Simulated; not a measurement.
**AlNHCl (singlet): one geometry, many settings at a displaced geometry (v1)**

Aim: run AlNHCl (singlet) at one geometry under a spread of methods and options, and see what each costs and gives.

The runs use an electronic-structure code, Gaussian basis; the settings change from run to run.

16 further runs of the same task are left out: 6 that didn't finish, 10 set aside as unsound or not needed.

## Step 1: The geometry

The geometry is a PBE0/def2-TZVP stationary point (not a proven minimum) with its atoms shifted at random (size 0.040 Å).

4 atoms, charge 0, spin multiplicity 1.

Atoms are counted from 1 here; the program's logs count them from 0.

Bond lengths: Cl1–Al2 2.076 Å, Al2–N3 1.688 Å, N3–H4 0.953 Å. Angles: Cl1–Al2–N3 164.1°, Al2–N3–H4 133.1°.

## Step 2: HF/6-31G*

Contents of in.yaml:

```yaml
crystal:
  periodic: [false, false, false]
  atoms:
    - {symbol: Cl, position_ang: [0.002323, -0.114908, 2.572436]}
    - {symbol: Al, position_ang: [0.001469, 0.065604, 0.504417]}
    - {symbol: N, position_ang: [0.049448, -0.250637, -1.152764]}
    - {symbol: H, position_ang: [-0.053240, 0.299941, -1.924089]}
basis:
  gaussian: {orbitals: "6-31G*"}
magnetization: {spin_polarized: true, initial_magnetization: 0}
hamiltonian: {xc: hf}
scf: {lower_state_search: off}
output: {forces: true, orbitals: {seedname: orbitals}}
```

On the command line:

```sh
$ dft run in.yaml --threads 1 --pin off --events-out ev --progress --plain --max-ram 2393MiB
```

The log of the run:

```text
Functional definition: HF
  name "HF"
  cite "Fock, Z. Phys. 61, 126 (1930) doi:10.1007/BF01340294"
  parent pbe
  exchange = exact_x
  correlation = 0
these checks for a lower state are left out or cut short: stability, starts, cluster_reference, orbital_swaps, neighbouring_geometries, increment
497 factors; integrals over basis functions are off by at most 9.0e-4 eV
mean field evaluation 1: about -20577.9041 eV, gradient 3.2e1 eV
mean field evaluation 2: about -20577.9239 eV, gradient 3.2e1 eV
mean field evaluation 4: about -20582.9241 eV, gradient 2.6e0 eV
mean field evaluation 8: about -20582.9900 eV, gradient 1.1e-3 eV
mean field -20582.98999147 eV, -756.4109305349 hartree, gradient 1.4e-6 eV, S^2 0.000000; 0 other end points of the search recorded, 0 dependent functions left out
the calculation of the forces begins
reference -20582.98999147 eV, -756.4109305349 hartree; 19, 19 occupied and 36, 36 virtual orbitals, 497 factors
Total energy: -20582.98999147 eV, -756.4109305349 hartree
Atom 0 at     0.002323    -0.114908     2.572436 Å, force     0.013938     0.012180    -0.159090 eV/Å
Atom 1 at     0.001469     0.065604     0.504417 Å, force     0.036046    -0.413390    -1.770686 eV/Å
Atom 2 at     0.049448    -0.250637    -1.152764 Å, force     0.212217    -1.062749     4.086272 eV/Å
Atom 3 at    -0.053240     0.299941    -1.924089 Å, force    -0.262201     1.463960    -2.156497 eV/Å
Dipole moment:    -0.053571     0.367521     0.373181 e Å
Checks for a lower state left out: stability, starts, cluster_reference, orbital_swaps, neighbouring_geometries, increment
```

Run time: 0.48 s. Hardware: 1 thread of Arm Neoverse V2, shared host.

From the report: ⟨S²⟩ of the determinant 0.000 (pure singlet: 0.00).

## Step 3: CCSD on RHF/cc-pVDZ

Contents of in.yaml:

```yaml
crystal:
  periodic: [false, false, false]
  atoms:
    - {symbol: Cl, position_ang: [0.002323, -0.114908, 2.572436]}
    - {symbol: Al, position_ang: [0.001469, 0.065604, 0.504417]}
    - {symbol: N, position_ang: [0.049448, -0.250637, -1.152764]}
    - {symbol: H, position_ang: [-0.053240, 0.299941, -1.924089]}
basis:
  gaussian: {orbitals: cc-pVDZ}
magnetization: {spin_polarized: false}
correlation: {method: ccsd, electrons: all}
scf: {omitted_lower_state_checks: [cluster_reference]}
```

The command is unchanged.

The log of the run (excerpt; [...] marks lines left out):

```text
Functional definition: HF
  name "HF"
  cite "Fock, Z. Phys. 61, 126 (1930) doi:10.1007/BF01340294"
  parent pbe
[...]
556 factors; integrals over basis functions are off by at most 7.3e-4 eV
[...]
mean field -20584.07461429 eV, -756.4507896881 hartree, gradient 1.4e-6 eV, S^2 0.000000; 0 other end points of the search recorded, 0 dependent functions left out; unrestricted orbitals would lower it
reference -20584.07461429 eV, -756.4507896881 hartree; 19, 19 occupied and 36, 36 virtual orbitals, 556 factors
second order -10.52133003 eV of doubles, -0.00000000 eV of singles
cycle   1  -10.48194988 eV  change    3.9e-2 eV  update   1.3e-1
[...]
cycle  11  -10.92113313 eV  change   -1.8e-5 eV  update   1.9e-5
Total energy: -20594.99574741 eV, -756.8521339280 hartree
Checks for a lower state left out: cluster_reference
```

Run time: 1.7 s. Hardware: 1 thread of Arm Neoverse V2, shared host.

From the report: correlation -10.9211 eV; T1 0.016; largest double amplitude 0.08.

## Step 4: NEVPT2(2,10)/6-31G

Contents of in.yaml:

```yaml
crystal:
  periodic: [false, false, false]
  atoms:
    - {symbol: Cl, position_ang: [0.002323, -0.114908, 2.572436]}
    - {symbol: Al, position_ang: [0.001469, 0.065604, 0.504417]}
    - {symbol: N, position_ang: [0.049448, -0.250637, -1.152764]}
    - {symbol: H, position_ang: [-0.053240, 0.299941, -1.924089]}
basis:
  gaussian: {orbitals: 6-31G, point_charges: [{charge: -1.00, position_ang: [2.920, 0.194, -0.234]}]}
correlation: {method: sc_nevpt2, electrons: outside_noble_gas, active_space: {window: {electrons: 2, orbitals: 10}, states: [{multiplicity: 1, weights: [1, 1, 1]}, {multiplicity: 3, weights: [1]}]}}
scf: {lower_state_search: light}
```

Same command.

The log of the run (excerpt; [...] marks lines left out):

```text
Functional definition: HF
  name "HF"
  cite "Fock, Z. Phys. 61, 126 (1930) doi:10.1007/BF01340294"
  parent pbe
[...]
758 factors; integrals over basis functions are off by at most 2.0e-7 eV
[...]
mean field -20581.77953380 eV, -756.3664470361 hartree, gradient 8.9e-6 eV, S^2 0.000000; 0 other end points of the search recorded, 0 dependent functions left out; unrestricted orbitals would lower it
reference -20581.77953380 eV, -756.3664470361 hartree; 19, 19 occupied and 18, 18 virtual orbitals, 758 factors
state -20582.35874878 eV, -756.3877327939 hartree
state -20580.58953993 eV, -756.3227155679 hartree
state -20578.67224203 eV, -756.2522561694 hartree
state -20582.35874878 eV, -756.3877327939 hartree; corrected -20586.46875411 eV, -756.5387727037 hartree
state -20580.58953993 eV, -756.3227155679 hartree; corrected -20584.55761081 eV, -756.4685394830 hartree
state -20578.67224203 eV, -756.2522561694 hartree; corrected -20582.57083614 eV, -756.3955268607 hartree
state -20581.59073029 eV, -756.3595086348 hartree
state -20581.59073029 eV, -756.3595086348 hartree; corrected -20585.37819954 eV, -756.4986955626 hartree
WARN: 2 active orbitals are nearly empty or full. The corrections depend on them more than the energy does, and are more stable in an active space without them
Total energy: -20584.74385015 eV, -756.4753836525 hartree
```

Run time: 8 s. Hardware: 1 thread of Arm Neoverse V2, shared host.

From the report: 100 determinants; active occupations (of the averaged states) 1.19, 0.50, 0.25, 0.06, 0.00, 0.00, 0.00, 0.00, 0.00, 0.00. The report marks this result as in doubt.

## Step 5: CCSD on RHF/cc-pVDZ

Contents of in.yaml:

```yaml
crystal:
  periodic: [false, false, false]
  atoms:
    - {symbol: Cl, position_ang: [0.002323, -0.114908, 2.572436]}
    - {symbol: Al, position_ang: [0.001469, 0.065604, 0.504417]}
    - {symbol: N, position_ang: [0.049448, -0.250637, -1.152764]}
    - {symbol: H, position_ang: [-0.053240, 0.299941, -1.924089]}
basis:
  gaussian: {orbitals: cc-pVDZ}
magnetization: {spin_polarized: false}
correlation: {method: ccsd, electrons: all}
```

Launched as before.

The log of the run (excerpt; [...] marks lines left out):

```text
Functional definition: HF
  name "HF"
  cite "Fock, Z. Phys. 61, 126 (1930) doi:10.1007/BF01340294"
  parent pbe
[...]
556 factors; integrals over basis functions are off by at most 7.3e-4 eV
[...]
mean field -20584.07461429 eV, -756.4507896881 hartree, gradient 1.4e-6 eV, S^2 0.000000; 0 other end points of the search recorded, 0 dependent functions left out; unrestricted orbitals would lower it
reference -20584.07461429 eV, -756.4507896881 hartree; 19, 19 occupied and 36, 36 virtual orbitals, 556 factors
second order -10.52133003 eV of doubles, -0.00000000 eV of singles
cycle   1  -10.48194988 eV  change    3.9e-2 eV  update   1.3e-1
[...]
cycle  11  -10.92113313 eV  change   -1.8e-5 eV  update   1.9e-5
Total energy: -20594.99574741 eV, -756.8521339280 hartree
```

It took 1.9 s on 1 thread of Arm Neoverse V2, shared host.

From the report: correlation -10.9211 eV; T1 0.016; largest double amplitude 0.08.

## Step 6: CISD/cc-pVDZ

in.yaml, as its differences from that of step 5:

```diff
@@ -9,3 +9,4 @@
   gaussian: {orbitals: cc-pVDZ}
-magnetization: {spin_polarized: false}
-correlation: {method: ccsd, electrons: all}
+correlation: {active_space: {ras: {orbitals: [8, 0, 36], electrons: 16, max_holes: 2, max_particles: 2}, fixed_orbitals: true}}
+scf: {lower_state_search: off}
+output: {forces: true}
```

The command is unchanged.

The log of the run (excerpt; [...] marks lines left out):

```text
Functional definition: HF
  name "HF"
  cite "Fock, Z. Phys. 61, 126 (1930) doi:10.1007/BF01340294"
  parent pbe
[...]
556 factors; integrals over basis functions are off by at most 7.3e-4 eV
[...]
mean field -20584.07461429 eV, -756.4507896881 hartree, gradient 1.4e-6 eV, S^2 0.000000; 0 other end points of the search recorded, 0 dependent functions left out
reference -20584.07461429 eV, -756.4507896881 hartree; 19, 19 occupied and 36, 36 virtual orbitals, 556 factors
state -20593.45995061 eV, -756.7956944365 hartree
[...]
Total energy: -20593.45995061 eV, -756.7956944365 hartree
Atom 0 at     0.002323    -0.114908     2.572436 Å, force     0.023263    -0.084231     0.374438 eV/Å
Atom 1 at     0.001469     0.065604     0.504417 Å, force    -0.024938     0.008733    -1.265534 eV/Å
Atom 2 at     0.049448    -0.250637    -1.152764 Å, force     0.366094    -1.959016     3.650352 eV/Å
Atom 3 at    -0.053240     0.299941    -1.924089 Å, force    -0.364418     2.034514    -2.759256 eV/Å
Dipole moment:    -0.039325     0.269957     0.327805 e Å
Checks for a lower state left out: starts, cluster_reference, orbital_swaps, neighbouring_geometries, increment
```

It took 3.3 s on 1 thread of Arm Neoverse V2, shared host.

From the report: 118,801 determinants.

## Step 7: BCCD on UHF/6-31G

Contents of in.yaml:

```yaml
crystal:
  periodic: [false, false, false]
  atoms:
    - {symbol: Cl, position_ang: [0.002323, -0.114908, 2.572436]}
    - {symbol: Al, position_ang: [0.001469, 0.065604, 0.504417]}
    - {symbol: N, position_ang: [0.049448, -0.250637, -1.152764]}
    - {symbol: H, position_ang: [-0.053240, 0.299941, -1.924089]}
basis:
  gaussian: {orbitals: 6-31G}
magnetization: {spin_polarized: true, initial_magnetization: 0}
correlation: {method: bccd, electrons: all}
accuracy: high
```

Same command.

The log of the run (excerpt; [...] marks lines left out):

```text
Functional definition: HF
  name "HF"
  cite "Fock, Z. Phys. 61, 126 (1930) doi:10.1007/BF01340294"
  parent pbe
[...]
811 factors; integrals over basis functions are off by at most 4.0e-9 eV
[...]
mean field -20581.42422068 eV, -756.3533895197 hartree, gradient 2.2e-8 eV, S^2 0.592971; 13 other end points of the search recorded, 0 dependent functions left out
determinant -20581.42422068 eV, -756.3533895197 hartree, with singles and doubles -20587.22000655 eV, -756.5663807218 hartree
determinant -20580.28695329 eV, -756.3115957138 hartree, with singles and doubles -20584.94174134 eV, -756.4826560196 hartree
determinant -20578.87673222 eV, -756.2597710454 hartree, with singles and doubles -20584.28310488 eV, -756.4584515762 hartree
reference -20581.42422068 eV, -756.3533895197 hartree; 19, 19 occupied and 18, 18 virtual orbitals, 811 factors
second order -4.76711024 eV of doubles, -0.00000000 eV of singles
cycle   1  -5.62299697 eV  change    1.7e-1 eV  update   1.0e-1
[...]
cycle  33  -5.78372024 eV  change   9.2e-10 eV  update  8.7e-10
WARN: the results are in doubt because among natural orbitals full CI differs from the method by -0.206 eV
Total energy: -20587.20794092 eV, -756.5659373181 hartree
In doubt: among natural orbitals full CI differs from the method by -0.206 eV
```

It took 13 s on 1 thread of Arm Neoverse V2, shared host.

From the report: ⟨S²⟩ of the determinant 0.593 (pure singlet: 0.00); correlation -5.7837 eV; largest double amplitude 0.08. The determinant is far from a pure spin state, so its energy mixes those of several spin states (harmless only where they are near-degenerate, as at dissociation). The program marks this result as in doubt; its last lines say why.

## Step 8: CCSD(T) on UHF/cc-pVDZ

in.yaml, as its differences from that of step 7:

```diff
@@ -8,5 +8,4 @@
 basis:
-  gaussian: {orbitals: 6-31G}
+  gaussian: {orbitals: cc-pVDZ, fitting: {mean_field: def2-universal-jkfit}}
 magnetization: {spin_polarized: true, initial_magnetization: 0}
-correlation: {method: bccd, electrons: all}
-accuracy: high
+correlation: {method: ccsd_t, electrons: outside_noble_gas, diis_vectors: 4}
```

Launched as before.

The log of the run (excerpt; [...] marks lines left out):

```text
Functional definition: HF
  name "HF"
  cite "Fock, Z. Phys. 61, 126 (1930) doi:10.1007/BF01340294"
  parent pbe
[...]
351 factors; integrals over basis functions are off by at most 1.8e-1 eV
[...]
mean field -20584.20965421 eV, -756.4557523137 hartree, gradient 2.2e-6 eV, S^2 0.516835; 16 other end points of the search recorded, 0 dependent functions left out
determinant -20584.20965421 eV, -756.4557523137 hartree, with singles and doubles -20594.58294792 eV, -756.8369638265 hartree
determinant -20583.10323175 eV, -756.4150920383 hartree, with singles and doubles -20592.32487971 eV, -756.7539813501 hartree
determinant -20581.59563044 eV, -756.3596887120 hartree, with singles and doubles -20591.51892603 eV, -756.7243630989 hartree
determinant -20580.91456529 eV, -756.3346600293 hartree, with singles and doubles -20590.24051569 eV, -756.6773823854 hartree
determinant -20584.07336347 eV, -756.4507437217 hartree, with singles and doubles -20594.64612959 eV, -756.8392857098 hartree
11 core orbitals not correlated: weight in the atoms' cores, before any rotation towards them, 1.000 or more for the frozen orbitals, at most 0.000 for the correlated occupied ones
reference -20584.20965421 eV, -756.4557523137 hartree; 8, 8 occupied and 36, 36 virtual orbitals, 351 factors
second order -9.19437531 eV of doubles, -0.00000000 eV of singles
cycle   1  -10.38282373 eV  change   -9.5e-3 eV  update   7.8e-3
[...]
cycle  14  -10.42012917 eV  change   -4.6e-6 eV  update   2.0e-6
perturbative correction -0.35115688 eV, -0.0129047773 hartree
Total energy: -20594.98094026 eV, -756.8515897751 hartree
```

It took 7 s on 1 thread of Arm Neoverse V2, shared host.

From the report: ⟨S²⟩ of the determinant 0.517 (pure singlet: 0.00); correlation -10.7713 eV; T1 0.081; largest double amplitude 0.07. The determinant is far from a pure spin state, so its energy mixes those of several spin states (harmless only where they are near-degenerate, as at dissociation).

## Step 9: MP2 on UHF/6-31G*

in.yaml, as its differences from that of step 8:

```diff
@@ -8,4 +8,5 @@
 basis:
-  gaussian: {orbitals: cc-pVDZ, fitting: {mean_field: def2-universal-jkfit}}
+  gaussian: {orbitals: "6-31G*"}
 magnetization: {spin_polarized: true, initial_magnetization: 0}
-correlation: {method: ccsd_t, electrons: outside_noble_gas, diis_vectors: 4}
+correlation: {method: mp2, electrons: outside_noble_gas}
+scf: {lower_state_search: light}
```

Launched as before.

The log of the run (excerpt; [...] marks lines left out):

```text
Functional definition: HF
  name "HF"
  cite "Fock, Z. Phys. 61, 126 (1930) doi:10.1007/BF01340294"
  parent pbe
[...]
497 factors; integrals over basis functions are off by at most 9.0e-4 eV
[...]
mean field -20583.15382594 eV, -756.4169513406 hartree, gradient 2.4e-6 eV, S^2 0.554384; 13 other end points of the search recorded, 0 dependent functions left out
11 core orbitals not correlated: weight in the atoms' cores, before any rotation towards them, 1.000 or more for the frozen orbitals, at most 0.000 for the correlated occupied ones
reference -20583.15382594 eV, -756.4169513406 hartree; 8, 8 occupied and 36, 36 virtual orbitals, 497 factors
second order -8.79874530 eV of doubles, -0.00000000 eV of singles
Total energy: -20591.95257124 eV, -756.7402992663 hartree
```

Wall time 1.9 s (1 thread of Arm Neoverse V2, shared host).

From the report: ⟨S²⟩ of the determinant 0.554 (pure singlet: 0.00). The determinant is far from a pure spin state, so its energy mixes those of several spin states (harmless only where they are near-degenerate, as at dissociation).

## Step 10: BCCD on RHF/def2-SVP

Contents of in.yaml:

```yaml
crystal:
  periodic: [false, false, false]
  atoms:
    - {symbol: Cl, position_ang: [0.002323, -0.114908, 2.572436]}
    - {symbol: Al, position_ang: [0.001469, 0.065604, 0.504417]}
    - {symbol: N, position_ang: [0.049448, -0.250637, -1.152764]}
    - {symbol: H, position_ang: [-0.053240, 0.299941, -1.924089]}
basis:
  gaussian: {orbitals: def2-SVP, fitting: {mean_field: def2-universal-jkfit}}
magnetization: {spin_polarized: false}
correlation: {method: bccd, electrons: outside_noble_gas}
scf: {lower_state_search: off}
```

Same command.

The log of the run (excerpt; [...] marks lines left out):

```text
Functional definition: HF
  name "HF"
  cite "Fock, Z. Phys. 61, 126 (1930) doi:10.1007/BF01340294"
  parent pbe
[...]
351 factors; integrals over basis functions are off by at most 1.6e-1 eV
[...]
mean field -20576.69676094 eV, -756.1796585785 hartree, gradient 7.5e-7 eV, S^2 0.000000; 0 other end points of the search recorded, 0 dependent functions left out
11 core orbitals not correlated: weight in the atoms' cores, before any rotation towards them, 1.000 or more for the frozen orbitals, at most 0.000 for the correlated occupied ones
reference -20576.69676094 eV, -756.1796585785 hartree; 8, 8 occupied and 36, 36 virtual orbitals, 351 factors
second order -10.02975918 eV of doubles, -0.00000000 eV of singles
cycle   1  -10.02468824 eV  change    5.1e-3 eV  update   1.3e-1
[...]
cycle  13  -10.43095009 eV  change    1.4e-6 eV  update   3.7e-6
Total energy: -20587.12771103 eV, -756.5629889238 hartree
Checks for a lower state left out: stability, starts, cluster_reference, orbital_swaps, neighbouring_geometries, increment
```

Run time: 0.45 s. Hardware: 1 thread of Arm Neoverse V2, shared host.

From the report: correlation -10.4310 eV; largest double amplitude 0.07.

## Step 11: All runs side by side

 † marks a result that the program doubts.

```
                                                               level         correlated  functions  energy (eV)    time
                                                           HF/6-31G*                            55  -20582.9900  0.48 s
                                                 CCSD on RHF/cc-pVDZ                all         55  -20594.9957   1.7 s
NEVPT2(2,10)/6-31G (mean of several states, beside a point charge) †  outside noble gas         37  -20584.7439     8 s
                                                 CCSD on RHF/cc-pVDZ                all         55  -20594.9957   1.9 s
                                                        CISD/cc-pVDZ  outside noble gas         55  -20593.4600   3.3 s
                                                 BCCD on UHF/6-31G †                all         37  -20587.2079    13 s
                                              CCSD(T) on UHF/cc-pVDZ  outside noble gas         55  -20594.9809     7 s
                                                   MP2 on UHF/6-31G*  outside noble gas         55  -20591.9526   1.9 s
                                                BCCD on RHF/def2-SVP  outside noble gas         55  -20587.1277  0.45 s
```

## Step 12: Summary of results

| quantity | value |
| --- | --- |
| runs | 9 |
| quickest | BCCD on RHF/def2-SVP, 0.45 s |
| slowest | BCCD on UHF/6-31G †, 13 s |

In words: Total energies in different bases, with other cores or another treatment of relativity can't be set against each other. BCCD on UHF/6-31G † took 29 times as long as BCCD on RHF/def2-SVP; the jobs differ in more than the method.
